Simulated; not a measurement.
# CH2S2: single points with varied inputs

How do the results and run time of CH2S2 respond when the settings are drawn wide?

The runs use an electronic-structure code, Gaussian basis; the settings change from run to run.

1 further run of the same task is left out (it didn't finish).

## 1. The molecule

The structure was relaxed beforehand with PBE0-D4 in a triple-zeta def2 set.

SMILES `S=CS`, 5 atoms, charge 0, spin multiplicity 1.

Atoms are counted from 1 here; the program's logs count them from 0.

Bond lengths: S1–C2 1.613 Å, C2–S3 1.720 Å, C2–H4 1.092 Å, S3–H5 1.346 Å. Angles: S1–C2–S3 128.9°, S1–C2–H4 121.4°, S3–C2–H4 109.7°, C2–S3–H5 96.2°.

Coordinates:

```
S    -1.47566    0.36136    0.79953
C    -0.35498   -0.40973   -0.06746
S     1.24351    0.09312   -0.45700
H    -0.54935   -1.39093   -0.50628
H     1.18638    1.27267    0.18982
```

## 2. BLYP/6-31G*

Options: D3(BJ) with three-body dispersion, high accuracy.

The input, in.yaml:

```yaml
crystal:
  periodic: [false, false, false]
  atoms:
    - {symbol: S, position_ang: [-1.475662, 0.361364, 0.799527]}
    - {symbol: C, position_ang: [-0.354977, -0.409733, -0.067457]}
    - {symbol: S, position_ang: [1.243507, 0.093123, -0.457004]}
    - {symbol: H, position_ang: [-0.549347, -1.390927, -0.506283]}
    - {symbol: H, position_ang: [1.186378, 1.272672, 0.189817]}
basis:
  gaussian: {orbitals: "6-31G*"}
hamiltonian: {xc: {name: BLYP}, dispersion: d3bjatm}
accuracy: high
output: {forces: true}
```

Run with:

```
$ dft run in.yaml --threads 2 --pin off --events-out ev --progress --plain --max-ram 4352MiB
```

What it wrote:

```text
Functional definition: BLYP
  name "BLYP"
  cite "Becke, Phys. Rev. A 38, 3098 (1988) doi:10.1103/PhysRevA.38.3098"
  cite "Lee, Yang & Parr, Phys. Rev. B 37, 785 (1988) doi:10.1103/PhysRevB.37.785"
  parameter beta = 0.0042
  parameter a = 0.04918
  parameter b = 0.132
  parameter c = 0.2533
  parameter d = 0.349
  exchange = b88_x(beta = beta)
  correlation = lyp_c(a = a, b = b, c = c, d = d)
1153 factors; integrals over basis functions are off by at most 3.3e-9 eV
mean field evaluation 1: about -22734.9064 eV, gradient 3.6e1 eV
mean field evaluation 2: about -22725.2952 eV, gradient 6.6e1 eV
mean field evaluation 4: about -22737.9087 eV, gradient 8.1e0 eV
mean field evaluation 8: about -22738.1431 eV, gradient 4.0e-1 eV
mean field evaluation 16: about -22738.1435 eV, gradient 1.3e-5 eV
mean field -22738.14354974 eV, -835.6113629859 hartree, gradient 1.4e-8 eV, S^2 0.000000; 0 other end points of the search recorded, 0 dependent functions left out
the calculation of the forces begins
reference -22738.14359304 eV, -835.6113645770 hartree; 20, 20 occupied and 37, 37 virtual orbitals, 1153 factors
Total energy: -22738.40959301 eV, -835.6211398955 hartree
Atom 0 at    -1.475662     0.361364     0.799527 Å, force    -1.052743     0.660699     0.780696 eV/Å
Atom 1 at    -0.354977    -0.409733    -0.067457 Å, force    -0.010426    -0.668717    -0.348889 eV/Å
Atom 2 at     1.243507     0.093123    -0.457004 Å, force     1.054087    -0.125961    -0.498756 eV/Å
Atom 3 at    -0.549347    -1.390927    -0.506283 Å, force    -0.015669    -0.294156    -0.149155 eV/Å
Atom 4 at     1.186378     1.272672     0.189817 Å, force     0.024751     0.428135     0.216104 eV/Å
Dipole moment:     0.332250    -0.044091    -0.159503 e Å
```

Run time: 2.1 s. Hardware: 2 threads of Arm Neoverse V1, shared host.

Largest force 1.468 eV/Å, dipole 1.78 D.

## 3. r2SCAN0/aug-pcseg-2

Options: high accuracy.

in.yaml, as its differences from that of step 2:

```diff
@@ -9,5 +9,4 @@
 basis:
-  gaussian: {orbitals: "6-31G*"}
-hamiltonian: {xc: {name: BLYP}, dispersion: d3bjatm}
+  gaussian: {orbitals: aug-pcseg-2}
+hamiltonian: {xc: {name: r2SCAN0}}
 accuracy: high
-output: {forces: true}
```

The command is unchanged.

What it wrote:

```text
Functional definition: r2SCAN0
  name "r2SCAN0"
  cite "Bursch, Neugebauer, Ehlert & Grimme, J. Chem. Phys. 156, 134105 (2022) doi:10.1063/5.0086040"
  cite "Furness, Kaplan, Ning, Perdew & Sun, J. Phys. Chem. Lett. 11, 8208 (2020) doi:10.1021/acs.jpclett.0c02405"
  cite "Furness, Kaplan, Ning, Perdew & Sun, J. Phys. Chem. Lett. 11, 9248 (2020) doi:10.1021/acs.jpclett.0c03077"
  parent r2scan
  parameter a = 0.25
  parameter k0 = 0.174
  parameter k1 = 0.065
  parameter a1 = 4.9479
  exchange = (1 - a)*r2scan_x(k0 = k0, k1 = k1, a1 = a1) + a*exact_x
  correlation = r2scan_c
2956 factors; integrals over basis functions are off by at most 3.5e-9 eV
mean field evaluation 1: about -22735.7616 eV, gradient 3.3e1 eV
mean field evaluation 2: about -22732.2274 eV, gradient 4.8e1 eV
mean field evaluation 4: about -22738.3691 eV, gradient 3.4e0 eV
mean field evaluation 8: about -22738.5553 eV, gradient 2.2e-1 eV
mean field evaluation 16: about -22738.5554 eV, gradient 3.7e-5 eV
mean field -22738.55544626 eV, -835.6264999038 hartree, gradient 7.6e-8 eV, S^2 0.000000; 0 other end points of the search recorded, 0 dependent functions left out
reference -22738.55544781 eV, -835.6264999606 hartree; 20, 20 occupied and 172, 172 virtual orbitals, 2956 factors
Total energy: -22738.55544781 eV, -835.6264999606 hartree
```

Run time: 19 s. Hardware: 2 threads of Arm Neoverse V1, shared host; peak memory 0.98 GiB.

## 4. BHLYP/pcseg-2

This run has charge -1, multiplicity 2.

in.yaml, as its differences from that of step 3:

```diff
@@ -9,4 +9,6 @@
 basis:
-  gaussian: {orbitals: aug-pcseg-2}
-hamiltonian: {xc: {name: r2SCAN0}}
-accuracy: high
+  gaussian: {orbitals: pcseg-2}
+total_charge: -1
+magnetization: {spin_polarized: true, initial_magnetization: 1}
+hamiltonian: {xc: {name: BHLYP}}
+output: {forces: true}
```

Launched as before.

What it wrote:

```text
Functional definition: BHLYP
  name "BHLYP"
  cite "Becke, J. Chem. Phys. 98, 1372 (1993) doi:10.1063/1.464304"
  cite "Becke, Phys. Rev. A 38, 3098 (1988) doi:10.1103/PhysRevA.38.3098"
  cite "Lee, Yang & Parr, Phys. Rev. B 37, 785 (1988) doi:10.1103/PhysRevB.37.785"
  parameter a = 0.5
  exchange = (1 - a)*b88_x + a*exact_x
  correlation = lyp_c
912 factors; their error is unknown
mean field evaluation 1: about -22739.3338 eV, gradient 1.2e1 eV
mean field evaluation 2: about -22739.7710 eV, gradient 9.2e0 eV
mean field evaluation 4: about -22740.2338 eV, gradient 8.5e-1 eV
mean field evaluation 8: about -22740.2384 eV, gradient 4.7e-2 eV
mean field evaluation 16: about -22740.5094 eV, gradient 1.7e-4 eV
mean field -22740.50938481 eV, -835.6983058207 hartree, gradient 7.4e-5 eV, S^2 0.759060; 0 other end points of the search recorded, 0 dependent functions left out
the calculation of the forces begins
reference -22740.50953309 eV, -835.6983112700 hartree; 21, 20 occupied and 105, 106 virtual orbitals, 912 factors
Total energy: -22740.50953309 eV, -835.6983112700 hartree
Atom 0 at    -1.475662     0.361364     0.799527 Å, force    -1.946531     1.598279     1.642723 eV/Å
Atom 1 at    -0.354977    -0.409733    -0.067457 Å, force     0.565394    -2.530512    -1.569174 eV/Å
Atom 2 at     1.243507     0.093123    -0.457004 Å, force     1.086954     0.867769     0.013009 eV/Å
Atom 3 at    -0.549347    -1.390927    -0.506283 Å, force     0.161016     0.336250     0.111671 eV/Å
Atom 4 at     1.186378     1.272672     0.189817 Å, force     0.133168    -0.271786    -0.198230 eV/Å
Dipole moment:     0.595983    -0.060738    -0.276421 e Å
```

Run time: 3 s. Hardware: 2 threads of Arm Neoverse V1, shared host.

Largest force 3.031 eV/Å, ⟨S²⟩ 0.759.

## 5. wB97/aug-cc-pVDZ

This run has density fitting with cc-pVTZ-jkfit, a point charge of 2.00 e beside it, the search for lower states set to light.

in.yaml, as its differences from that of step 4:

```diff
@@ -9,6 +9,4 @@
 basis:
-  gaussian: {orbitals: pcseg-2}
-total_charge: -1
-magnetization: {spin_polarized: true, initial_magnetization: 1}
-hamiltonian: {xc: {name: BHLYP}}
-output: {forces: true}
+  gaussian: {orbitals: aug-cc-pVDZ, fitting: {mean_field: cc-pVTZ-jkfit}, point_charges: [{charge: 2.00, position_ang: [6.029, -0.687, -0.127]}]}
+hamiltonian: {xc: {name: wB97}}
+scf: {lower_state_search: light}
```

The command is unchanged.

What it wrote:

```text
Functional definition: wB97
  name "wB97"
  cite "Chai & Head-Gordon, J. Chem. Phys. 128, 084106 (2008) doi:10.1063/1.2834918"
  cite "Becke, J. Chem. Phys. 107, 8554 (1997) doi:10.1063/1.475007"
  parameter omega = 0.4/bohr
  parameter cx1 = 1.13116
  parameter cx2 = -2.74915
  parameter cx3 = 12.0900
  parameter cx4 = -5.71642
  parameter css1 = -2.55352
  parameter css2 = 11.8926
  parameter css3 = -26.9452
  parameter css4 = 17.0927
  parameter cos1 = 3.99051
  parameter cos2 = -17.0066
  parameter cos3 = 1.07292
  parameter cos4 = 8.88211
  # The coefficients of nought are those of the uniform gas.
  exchange = spin_sum(e_x_unif_sr(omega)*poly(b97_u_x, 1, cx1, cx2, cx3, cx4)) + exact_x_lr(omega)
  correlation = spin_sum(e_c_pw_same_spin*poly(b97_u_same, 1, css1, css2, css3, css4))
      + integral(e_c_pw_opposite_spin*poly(b97_u_opposite, 1, cos1, cos2, cos3, cos4))
381 factors; integrals over basis functions are off by at most 3.5e-1 eV
381 factors; integrals over basis functions are off by at most 1.1e-2 eV
mean field evaluation 1: about -22738.9566 eV, gradient 1.2e1 eV
mean field evaluation 2: about -22739.4488 eV, gradient 4.6e0 eV
mean field evaluation 4: about -22739.5286 eV, gradient 9.2e-1 eV
mean field evaluation 8: about -22739.5362 eV, gradient 3.9e-2 eV
mean field evaluation 16: about -22739.5362 eV, gradient 8.9e-5 eV
mean field -22739.53617062 eV, -835.6625408591 hartree, gradient 8.9e-5 eV, S^2 0.000000; 0 other end points of the search recorded, 0 dependent functions left out
reference -22739.53615350 eV, -835.6625402299 hartree; 20, 20 occupied and 75, 75 virtual orbitals, 381 factors
Total energy: -22739.53615350 eV, -835.6625402299 hartree
```

Run time: 2.5 s. Hardware: 2 threads of Arm Neoverse V1, shared host.

## 6. B97M-V/aug-cc-pVDZ

This run has multiplicity 3.

in.yaml, as its differences from that of step 5:

```diff
@@ -9,4 +9,5 @@
 basis:
-  gaussian: {orbitals: aug-cc-pVDZ, fitting: {mean_field: cc-pVTZ-jkfit}, point_charges: [{charge: 2.00, position_ang: [6.029, -0.687, -0.127]}]}
-hamiltonian: {xc: {name: wB97}}
-scf: {lower_state_search: light}
+  gaussian: {orbitals: aug-cc-pVDZ}
+magnetization: {spin_polarized: true, initial_magnetization: 2}
+hamiltonian: {xc: {name: B97M-V}}
+output: {forces: true}
```

The command is unchanged.

What it wrote:

```text
Functional definition: B97M-V
  name "B97M-V"
  cite "Mardirossian & Head-Gordon, J. Chem. Phys. 142, 074111 (2015) doi:10.1063/1.4907719"
  cite "Becke, J. Chem. Phys. 107, 8554 (1997) doi:10.1063/1.475007"
  cite "Vydrov & Van Voorhis, J. Chem. Phys. 133, 244103 (2010) doi:10.1063/1.3521275"
  # Of w^i u^j: cxij and so on, Table III.
  parameter cx00 = 1.000
  parameter cx01 = 1.308
  parameter cx02 = 1.901
  parameter cx10 = 0.416
  parameter cx11 = 3.070
  parameter css00 = 1.000
  parameter css02 = -1.855
  parameter css10 = -5.668
  parameter css32 = -20.497
  parameter css42 = -20.364
  parameter cos00 = 1.000
  parameter cos01 = 1.573
  parameter cos03 = -6.298
  parameter cos10 = 2.535
  parameter cos32 = -6.427
  parameter b = 6.0
  parameter c = 0.01
  gx(w, u) = cx00 + cx01*u + cx02*u^2 + (cx10 + cx11*u)*w
  gss(w, u) = css00 + css02*u^2 + css10*w + (css32*w^3 + css42*w^4)*u^2
  gos(w, u) = cos00 + cos01*u + cos03*u^3 + cos10*w + cos32*w^3*u^2
  exchange = spin_sum(e_x_unif_s*gx(b97_w, b97_u_x))
  correlation = spin_sum(e_c_pw_mod_same_spin*gss(b97_w, b97_u_same))
      + integral(e_c_pw_mod_opposite_spin*gos(b97_w_opposite, b97_u_opposite)) + vv10(b, c)
1030 factors; their error is unknown
mean field evaluation 1: about -22725.7078 eV, gradient 3.6e1 eV
mean field evaluation 2: about -22695.1995 eV, gradient 7.0e1 eV
mean field evaluation 4: about -22732.1619 eV, gradient 5.0e0 eV
mean field evaluation 8: about -22732.3268 eV, gradient 2.2e-1 eV
mean field evaluation 16: about -22732.3125 eV, gradient 1.3e-4 eV
mean field evaluation 32: about -22731.6948 eV, gradient 1.1e0 eV
mean field -22732.31251064 eV, -835.3970762511 hartree, gradient 1.3e-5 eV, S^2 2.007118; 3 other end points of the search recorded, 0 dependent functions left out
the calculation of the forces begins
reference -22732.31260766 eV, -835.3970798164 hartree; 21, 19 occupied and 74, 76 virtual orbitals, 1030 factors
Total energy: -22732.31260766 eV, -835.3970798164 hartree
Atom 0 at    -1.475662     0.361364     0.799527 Å, force    -2.067692     1.552254     1.668097 eV/Å
Atom 1 at    -0.354977    -0.409733    -0.067457 Å, force     1.389374    -2.404855    -1.840621 eV/Å
Atom 2 at     1.243507     0.093123    -0.457004 Å, force     0.774297     0.533778    -0.035317 eV/Å
Atom 3 at    -0.549347    -1.390927    -0.506283 Å, force    -0.287728     0.118214     0.180430 eV/Å
Atom 4 at     1.186378     1.272672     0.189817 Å, force     0.191748     0.200610     0.027412 eV/Å
Dipole moment:     0.001185    -0.007500    -0.004441 e Å
```

Wall time 14 s (2 threads of Arm Neoverse V1, shared host).

Largest force 3.332 eV/Å, dipole 0.04 D, ⟨S²⟩ 2.007.

(Continued in part 2 of 2.)
